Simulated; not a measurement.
# Li2 (singlet): correlated methods under varied settings

What do other methods and options give for Li2 (singlet) at this geometry, and how long do they take?

Method: the settings change from run to run; program: unnamed code, Gaussian basis.

21 further runs of the same task are left out: 5 for a known fault of the program, 5 that didn't finish, 11 set aside as unsound or not needed.

## (1) The geometry

The geometry is a PBE0/def2-TZVPD stationary point (not a proven minimum) of the parent state, kept for this charge and spin.

2 atoms, charge 0, spin multiplicity 1.

Atoms are counted from 1 here; the program's logs count them from 0.

No contacts short enough for the rule that draws bonds.

## (2) CASCI(2,6)/def2-mTZVP

Contents of in.yaml:

```yaml
crystal:
  periodic: [false, false, false]
  atoms:
    - {symbol: Li, position_ang: [0.000000, 0.000000, 0.000000]}
    - {symbol: Li, position_ang: [0.000000, 0.000000, 3.117600]}
basis:
  gaussian: {orbitals: def2-mTZVP}
hamiltonian: {pseudopotentials: {relativity: none}}
correlation: {active_space: {window: {electrons: 2, orbitals: 6}, fixed_orbitals: true}}
scf: {lower_state_search: off}
output: {forces: true}
```

On the command line:

```bash
dft run in.yaml --threads 1 --pin off --events-out ev --progress --plain --max-ram 2393MiB
```

Output:

```text
Functional definition: HF
  name "HF"
  cite "Fock, Z. Phys. 61, 126 (1930) doi:10.1007/BF01340294"
  parent pbe
  exchange = exact_x
  correlation = 0
these checks for a lower state are left out or cut short: starts, cluster_reference, orbital_swaps, neighbouring_geometries, increment
203 factors; integrals over basis functions are off by at most 2.8e-4 eV
mean field evaluation 1: about -404.5655 eV, gradient 1.3e0 eV
mean field evaluation 2: about -404.5621 eV, gradient 1.4e0 eV
mean field evaluation 4: about -404.5888 eV, gradient 3.4e-2 eV
mean field evaluation 8: about -404.5887 eV, gradient 9.2e-8 eV
mean field -404.58868269 eV, -14.8683598487 hartree, gradient 5.5e-6 eV, S^2 0.000000; 0 other end points of the search recorded, 0 dependent functions left out
reference -404.58868269 eV, -14.8683598487 hartree; 3, 3 occupied and 13, 13 virtual orbitals, 203 factors
state -405.05758170 eV, -14.8855915697 hartree
the calculation of the forces begins
Total energy: -405.05758170 eV, -14.8855915697 hartree
Atom 0 at     0.000000     0.000000     0.000000 Å, force    -0.000000    -0.000000     0.452765 eV/Å
Atom 1 at     0.000000     0.000000     3.117600 Å, force    -0.000000    -0.000000    -0.452765 eV/Å
Dipole moment:    -0.000000    -0.000000     0.000000 e Å
Checks for a lower state left out: starts, cluster_reference, orbital_swaps, neighbouring_geometries, increment
```

Wall time 0.09 s (1 thread of Arm Neoverse V2, shared host).

From the report: 12 determinants; active occupations 1.89, 0.04, 0.04, 0.02, 0.02, 0.00.

## (3) HF/cc-pVTZ-DK

Contents of in.yaml:

```yaml
crystal:
  periodic: [false, false, false]
  atoms:
    - {symbol: Li, position_ang: [0.000000, 0.000000, 0.000000]}
    - {symbol: Li, position_ang: [0.000000, 0.000000, 3.117600]}
basis:
  gaussian: {orbitals: cc-pVTZ-DK}
magnetization: {spin_polarized: false}
hamiltonian: {xc: hf}
output: {orbitals: {seedname: orbitals}}
```

Launched as before.

Output:

```text
Functional definition: HF
  name "HF"
  cite "Fock, Z. Phys. 61, 126 (1930) doi:10.1007/BF01340294"
  parent pbe
  exchange = exact_x
  correlation = 0
298 factors; their error is unknown
mean field evaluation 1: about -404.6201 eV, gradient 1.7e0 eV
mean field evaluation 2: about -404.6478 eV, gradient 5.7e-1 eV
mean field evaluation 4: about -404.6493 eV, gradient 7.4e-2 eV
mean field evaluation 8: about -404.6173 eV, gradient 1.7e0 eV
mean field -404.64938043 eV, -14.8705904496 hartree, gradient 2.0e-5 eV, S^2 0.000000; 0 other end points of the search recorded, 0 dependent functions left out
reference -404.64938043 eV, -14.8705904496 hartree; 3, 3 occupied and 57, 57 virtual orbitals, 298 factors
Total energy: -404.64938043 eV, -14.8705904496 hartree
Relativity: scalar
```

Run time: 0.09 s. Hardware: 1 thread of Arm Neoverse V2, shared host.

## (4) CCSDT(Q) on UHF/def2-TZVP

Contents of in.yaml:

```yaml
crystal:
  periodic: [false, false, false]
  atoms:
    - {symbol: Li, position_ang: [0.000000, 0.000000, 0.000000]}
    - {symbol: Li, position_ang: [0.000000, 0.000000, 3.117600]}
basis:
  gaussian: {orbitals: def2-TZVP}
magnetization: {spin_polarized: true, initial_magnetization: 0}
correlation: {method: ccsdt_q, electrons: outside_noble_gas}
```

The command is unchanged.

Output:

```text
Functional definition: HF
  name "HF"
  cite "Fock, Z. Phys. 61, 126 (1930) doi:10.1007/BF01340294"
  parent pbe
  exchange = exact_x
  correlation = 0
473 factors; integrals over basis functions are off by at most 1.1e-7 eV
mean field evaluation 1: about -404.5637 eV, gradient 1.4e0 eV
mean field evaluation 2: about -404.5635 eV, gradient 1.4e0 eV
mean field evaluation 4: about -404.5997 eV, gradient 5.5e-2 eV
mean field evaluation 8: about -404.5997 eV, gradient 7.4e-7 eV
mean field evaluation 16: about -404.5886 eV, gradient 1.1e0 eV
mean field evaluation 32: about -404.5997 eV, gradient 1.6e-3 eV
mean field evaluation 64: about -404.6874 eV, gradient 9.1e-2 eV
mean field evaluation 96: about -403.6200 eV, gradient 3.4e-2 eV
mean field evaluation 128: about -401.0736 eV, gradient 5.2e0 eV
mean field evaluation 160: about -403.0255 eV, gradient 3.6e0 eV
mean field evaluation 192: about -402.5553 eV, gradient 2.9e-4 eV
mean field evaluation 224: about -403.6185 eV, gradient 8.8e-2 eV
mean field evaluation 256: about -401.3104 eV, gradient 1.7e-2 eV
mean field -404.68839162 eV, -14.8720240842 hartree, gradient 1.7e-6 eV, S^2 0.479863; 15 other end points of the search recorded, 0 dependent functions left out
determinant -404.68839162 eV, -14.8720240842 hartree, with singles and doubles -405.26485612 eV, -14.8932087641 hartree
determinant -403.61991039 eV, -14.8327581233 hartree, with singles and doubles -403.95626431 eV, -14.8451189018 hartree
determinant -402.61319377 eV, -14.7957619700 hartree, with singles and doubles -403.48082865 eV, -14.8276469638 hartree
determinant -402.55531502 eV, -14.7936349650 hartree, with singles and doubles -403.47767466 eV, -14.8275310569 hartree
determinant -402.30616430 eV, -14.7844788450 hartree, with singles and doubles -403.06385026 eV, -14.8123232907 hartree
determinant -401.31043639 eV, -14.7478865194 hartree, with singles and doubles -401.87300566 eV, -14.7685605589 hartree
determinant -404.59969879 eV, -14.8687646831 hartree, with singles and doubles -405.28925836 eV, -14.8941055297 hartree
determinant -404.68839162 eV, -14.8720240842 hartree, with singles and doubles -405.28492973 eV, -14.8939464556 hartree
determinant -404.59969879 eV, -14.8687646831 hartree, with singles and doubles -405.28558197 eV, -14.8939704251 hartree
2 core orbitals not correlated: weight in the atoms' cores, before any rotation towards them, 1.000 or more for the frozen orbitals, at most 0.000 for the correlated occupied ones
reference -404.59969879 eV, -14.8687646831 hartree; 1, 1 occupied and 25, 25 virtual orbitals, 473 factors
second order -0.40217530 eV of doubles, -0.00000000 eV of singles
cycle   1  -0.54613461 eV  change   -1.4e-1 eV  update   7.4e-2
cycle   2  -0.67286726 eV  change   -1.3e-1 eV  update   4.0e-2
cycle   3  -0.68114846 eV  change   -8.3e-3 eV  update   9.8e-3
cycle   4  -0.68666691 eV  change   -5.5e-3 eV  update   2.7e-3
cycle   5  -0.68563227 eV  change    1.0e-3 eV  update   1.1e-3
cycle   6  -0.68583126 eV  change   -2.0e-4 eV  update   4.0e-4
cycle   7  -0.68592857 eV  change   -9.7e-5 eV  update   1.1e-4
cycle   8  -0.68586449 eV  change    6.4e-5 eV  update   3.4e-5
cycle   9  -0.68589496 eV  change   -3.0e-5 eV  update   1.2e-5
cycle  10  -0.68588417 eV  change    1.1e-5 eV  update   3.8e-6
cycle  11  -0.68588578 eV  change   -1.6e-6 eV  update   1.0e-6
cycle  12  -0.68588579 eV  change   -2.8e-9 eV  update   2.2e-7
perturbative correction 0.00000000 eV, 0.0000000000 hartree
Total energy: -405.28558458 eV, -14.8939705208 hartree
```

It took 1 s on 1 thread of Arm Neoverse V2, shared host.

From the report: ⟨S²⟩ of the determinant 0.000 (pure singlet: 0.00); correlation -0.6859 eV; T1 0.030; largest double amplitude 0.16.

## (5) CCSD(T) on RHF/x2c-TZVPPall

Contents of in.yaml:

```yaml
crystal:
  periodic: [false, false, false]
  atoms:
    - {symbol: Li, position_ang: [0.000000, 0.000000, 0.000000]}
    - {symbol: Li, position_ang: [0.000000, 0.000000, 3.117600]}
basis:
  gaussian: {orbitals: x2c-TZVPPall}
magnetization: {spin_polarized: false}
correlation: {method: ccsd_t, electrons: outside_noble_gas}
accuracy: high
```

Same command.

Output:

```text
Functional definition: HF
  name "HF"
  cite "Fock, Z. Phys. 61, 126 (1930) doi:10.1007/BF01340294"
  parent pbe
  exchange = exact_x
  correlation = 0
614 factors; integrals over basis functions are off by at most 3.2e-9 eV
mean field evaluation 1: about -404.6086 eV, gradient 2.0e0 eV
mean field evaluation 2: about -404.6071 eV, gradient 2.0e0 eV
mean field evaluation 4: about -404.6412 eV, gradient 7.6e-2 eV
mean field evaluation 8: about -404.6412 eV, gradient 1.5e-8 eV
mean field evaluation 16: about -404.6412 eV, gradient 1.3e-8 eV
mean field -404.64119002 eV, -14.8702894577 hartree, gradient 1.3e-8 eV, S^2 0.000000; 0 other end points of the search recorded, 0 dependent functions left out; unrestricted orbitals would lower it
2 core orbitals not correlated: weight in the atoms' cores, before any rotation towards them, 1.000 or more for the frozen orbitals, at most 0.000 for the correlated occupied ones
reference -404.64119002 eV, -14.8702894577 hartree; 1, 1 occupied and 35, 35 virtual orbitals, 614 factors
second order -0.49759809 eV of doubles, -0.00000000 eV of singles
cycle   1  -0.64127995 eV  change   -1.4e-1 eV  update   7.1e-2
cycle   2  -0.77452632 eV  change   -1.3e-1 eV  update   3.8e-2
cycle   3  -0.77808292 eV  change   -3.6e-3 eV  update   7.6e-3
cycle   4  -0.78284835 eV  change   -4.8e-3 eV  update   3.3e-3
cycle   5  -0.78256562 eV  change    2.8e-4 eV  update   9.6e-4
cycle   6  -0.78228903 eV  change    2.8e-4 eV  update   2.9e-4
cycle   7  -0.78247816 eV  change   -1.9e-4 eV  update   1.1e-4
cycle   8  -0.78236323 eV  change    1.1e-4 eV  update   3.6e-5
cycle   9  -0.78241022 eV  change   -4.7e-5 eV  update   1.3e-5
cycle  10  -0.78239695 eV  change    1.3e-5 eV  update   4.6e-6
cycle  11  -0.78239772 eV  change   -7.7e-7 eV  update   1.3e-6
cycle  12  -0.78239814 eV  change   -4.2e-7 eV  update   4.0e-7
cycle  13  -0.78239796 eV  change    1.7e-7 eV  update   1.1e-7
cycle  14  -0.78239805 eV  change   -9.1e-8 eV  update   4.1e-8
cycle  15  -0.78239806 eV  change   -9.8e-9 eV  update   1.7e-8
cycle  16  -0.78239771 eV  change    3.5e-7 eV  update   2.8e-7
cycle  17  -0.78239749 eV  change    2.2e-7 eV  update   1.5e-7
cycle  18  -0.78239745 eV  change    4.3e-8 eV  update   5.0e-8
cycle  19  -0.78239747 eV  change   -1.6e-8 eV  update   1.7e-8
cycle  20  -0.78239747 eV  change   -1.5e-9 eV  update   5.7e-9
cycle  21  -0.78239747 eV  change    3.0e-9 eV  update   1.5e-9
cycle  22  -0.78239747 eV  change   5.0e-10 eV  update  5.5e-10
cycle  23  -0.78239747 eV  change  -2.0e-10 eV  update  1.7e-10
perturbative correction 0.00000000 eV, 0.0000000000 hartree
Total energy: -405.42358749 eV, -14.8990420343 hartree
Relativity: scalar
```

Wall time 0.27 s (1 thread of Arm Neoverse V2, shared host).

From the report: correlation -0.7824 eV; T1 0.014; largest double amplitude 0.15.

## (6) MRCISD+Q(2,4)/def2-SVP

Contents of in.yaml:

```yaml
crystal:
  periodic: [false, false, false]
  atoms:
    - {symbol: Li, position_ang: [0.000000, 0.000000, 0.000000]}
    - {symbol: Li, position_ang: [0.000000, 0.000000, 3.117600]}
basis:
  gaussian: {orbitals: def2-SVP}
correlation: {method: fic_mrcisd_q, electrons: all, active_space: {window: {electrons: 2, orbitals: 4}, states: [{multiplicity: 1, weights: [1, 1]}, {multiplicity: 3, weights: [1]}], root: 0}}
scf: {lower_state_search: off}
```

Same command.

Output:

```text
Functional definition: HF
  name "HF"
  cite "Fock, Z. Phys. 61, 126 (1930) doi:10.1007/BF01340294"
  parent pbe
  exchange = exact_x
  correlation = 0
these checks for a lower state are left out or cut short: stability, starts, cluster_reference, orbital_swaps, neighbouring_geometries, increment
408 factors; integrals over basis functions are off by at most 1.1e-7 eV
mean field evaluation 1: about -404.1799 eV, gradient 1.9e0 eV
mean field evaluation 2: about -404.1767 eV, gradient 1.9e0 eV
mean field evaluation 4: about -404.2186 eV, gradient 3.6e-2 eV
mean field evaluation 8: about -404.2182 eV, gradient 5.5e-7 eV
mean field -404.21815065 eV, -14.8547430476 hartree, gradient 5.8e-6 eV, S^2 0.000000; 0 other end points of the search recorded, 0 dependent functions left out
reference -404.21815065 eV, -14.8547430476 hartree; 3, 3 occupied and 15, 15 virtual orbitals, 408 factors
state -404.63533917 eV, -14.8700744427 hartree
state -403.22881645 eV, -14.8183856861 hartree
contracted CI cycle   1: correlation 0.00000000 eV, 0.0000000000 hartree, residual 4.86e0 eV
contracted CI cycle   2: correlation -0.32275084 eV, -0.0118608744 hartree, residual 1.46e0 eV
contracted CI cycle   3: correlation -0.38605531 eV, -0.0141872709 hartree, residual 6.27e-1 eV
contracted CI cycle   4: correlation -0.39512001 eV, -0.0145203926 hartree, residual 3.18e-1 eV
contracted CI cycle   5: correlation -0.39698135 eV, -0.0145887955 hartree, residual 1.15e-1 eV
contracted CI cycle   6: correlation -0.39716828 eV, -0.0145956652 hartree, residual 2.37e-2 eV
contracted CI cycle   7: correlation -0.39717746 eV, -0.0145960023 hartree, residual 8.81e-3 eV
contracted CI cycle   8: correlation -0.39717845 eV, -0.0145960389 hartree, residual 1.70e-3 eV
contracted CI cycle   9: correlation -0.39717849 eV, -0.0145960402 hartree, residual 4.89e-4 eV
state -404.63533917 eV, -14.8700744427 hartree; corrected -405.04752447 eV, -14.8852219733 hartree
contracted CI cycle   1: correlation 0.00000000 eV, 0.0000000000 hartree, residual 4.71e0 eV
contracted CI cycle   2: correlation -0.25420107 eV, -0.0093417170 hartree, residual 9.81e-1 eV
contracted CI cycle   3: correlation -0.28065997 eV, -0.0103140636 hartree, residual 3.57e-1 eV
contracted CI cycle   4: correlation -0.28245482 eV, -0.0103800231 hartree, residual 8.87e-2 eV
contracted CI cycle   5: correlation -0.28256798 eV, -0.0103841817 hartree, residual 1.87e-2 eV
contracted CI cycle   6: correlation -0.28257655 eV, -0.0103844965 hartree, residual 7.15e-3 eV
contracted CI cycle   7: correlation -0.28257712 eV, -0.0103845174 hartree, residual 1.30e-3 eV
contracted CI cycle   8: correlation -0.28257714 eV, -0.0103845184 hartree, residual 3.12e-4 eV
state -403.22881645 eV, -14.8183856861 hartree; corrected -403.51615543 eV, -14.8289451991 hartree
state -403.92928642 eV, -14.8441274830 hartree
contracted CI cycle   1: correlation 0.00000000 eV, 0.0000000000 hartree, residual 4.68e0 eV
contracted CI cycle   2: correlation -0.18927216 eV, -0.0069556237 hartree, residual 6.49e-1 eV
contracted CI cycle   3: correlation -0.20505674 eV, -0.0075356961 hartree, residual 4.60e-1 eV
contracted CI cycle   4: correlation -0.20964521 eV, -0.0077043194 hartree, residual 2.05e-1 eV
contracted CI cycle   5: correlation -0.21032408 eV, -0.0077292672 hartree, residual 5.23e-2 eV
contracted CI cycle   6: correlation -0.21037853 eV, -0.0077312683 hartree, residual 1.36e-2 eV
contracted CI cycle   7: correlation -0.21038022 eV, -0.0077313303 hartree, residual 2.23e-3 eV
contracted CI cycle   8: correlation -0.21038030 eV, -0.0077313334 hartree, residual 6.82e-4 eV
state -403.92928642 eV, -14.8441274830 hartree; corrected -404.14191578 eV, -14.8519414676 hartree
Total energy: -405.04752447 eV, -14.8852219733 hartree
Checks for a lower state left out: stability, starts, cluster_reference, orbital_swaps, neighbouring_geometries, increment
```

Wall time 0.33 s (1 thread of Arm Neoverse V2, shared host).

From the report: 8 determinants; active occupations (of the averaged states) 1.23, 0.68, 0.07, 0.02.

## (7) BCCD(T)/def2-SVP

Contents of in.yaml:

```yaml
crystal:
  periodic: [false, false, false]
  atoms:
    - {symbol: Li, position_ang: [0.000000, 0.000000, 0.000000]}
    - {symbol: Li, position_ang: [0.000000, 0.000000, 3.117600]}
basis:
  gaussian: {orbitals: def2-SVP}
magnetization: {spin_polarized: true, initial_magnetization: 0}
hamiltonian: {xc: {name: PBE}}
correlation: {method: bccd_t, electrons: outside_noble_gas}
scf: {lower_state_search: off}
output: {forces: true}
```

Launched as before.

Output:

```text
Functional definition: PBE
  name "PBE"
  cite "Perdew, Burke & Ernzerhof, Phys. Rev. Lett. 77, 3865 (1996) doi:10.1103/PhysRevLett.77.3865"
  parent pbe
  parameter kappa = 0.804
  parameter beta = 0.06672455060314922
  exchange = pbe_x(kappa = kappa, mu = beta*pi^2/3)
  correlation = pbe_c(beta = beta)
these checks for a lower state are left out or cut short: starts, cluster_reference, orbital_swaps, neighbouring_geometries, increment
258 factors; integrals over basis functions are off by at most 2.2e-4 eV
mean field evaluation 1: about -406.2278 eV, gradient 2.9e0 eV
mean field evaluation 2: about -406.2001 eV, gradient 2.9e0 eV
mean field evaluation 4: about -406.4890 eV, gradient 5.0e-2 eV
mean field evaluation 8: about -406.4875 eV, gradient 5.1e-3 eV
mean field evaluation 16: about -406.4875 eV, gradient 6.9e-7 eV
mean field -406.48750157 eV, -14.9381401555 hartree, gradient 5.8e-7 eV, S^2 0.000000; 0 other end points of the search recorded, 0 dependent functions left out
2 core orbitals not correlated: weight in the atoms' cores, before any rotation towards them, 1.000 or more for the frozen orbitals, at most 0.000 for the correlated occupied ones
reference -404.15689814 eV, -14.8524920594 hartree; 1, 1 occupied and 15, 15 virtual orbitals, 258 factors
second order -0.42768155 eV of doubles, -0.01820586 eV of singles
cycle   1  -0.58576169 eV  change   -1.4e-1 eV  update   6.9e-2
cycle   2  -0.69523576 eV  change   -1.1e-1 eV  update   3.5e-2
cycle   3  -0.70755737 eV  change   -1.2e-2 eV  update   9.0e-3
cycle   4  -0.71124498 eV  change   -3.7e-3 eV  update   1.9e-3
cycle   5  -0.71065378 eV  change    5.9e-4 eV  update   6.5e-4
cycle   6  -0.71114633 eV  change   -4.9e-4 eV  update   2.0e-4
cycle   7  -0.71079539 eV  change    3.5e-4 eV  update   6.0e-5
cycle   8  -0.71100193 eV  change   -2.1e-4 eV  update   4.9e-5
cycle   9  -0.71096657 eV  change    3.5e-5 eV  update   1.0e-5
cycle  10  -0.71096643 eV  change    1.3e-7 eV  update   1.4e-6
cycle  11  -0.71096605 eV  change    3.8e-7 eV  update   6.2e-7
cycle  12  -0.71096615 eV  change   -1.0e-7 eV  update   1.4e-7
cycle  13  -0.71096619 eV  change   -3.8e-8 eV  update   4.8e-8
perturbative correction 0.00000000 eV, 0.0000000000 hartree
the calculation of the forces begins
Total energy: -404.86786433 eV, -14.8786195849 hartree
Atom 0 at     0.000000     0.000000     0.000000 Å, force    -0.000000     0.000000     0.318667 eV/Å
Atom 1 at     0.000000     0.000000     3.117600 Å, force     0.000000     0.000000    -0.318667 eV/Å
Dipole moment:    -0.000000     0.000000     0.000000 e Å
Checks for a lower state left out: starts, cluster_reference, orbital_swaps, neighbouring_geometries, increment
```

Run time: 0.97 s. Hardware: 1 thread of Arm Neoverse V2, shared host.

From the report: ⟨S²⟩ of the determinant 0.000 (pure singlet: 0.00); correlation -0.7110 eV; largest double amplitude 0.14.

(Part 1 of 2 ends here.)
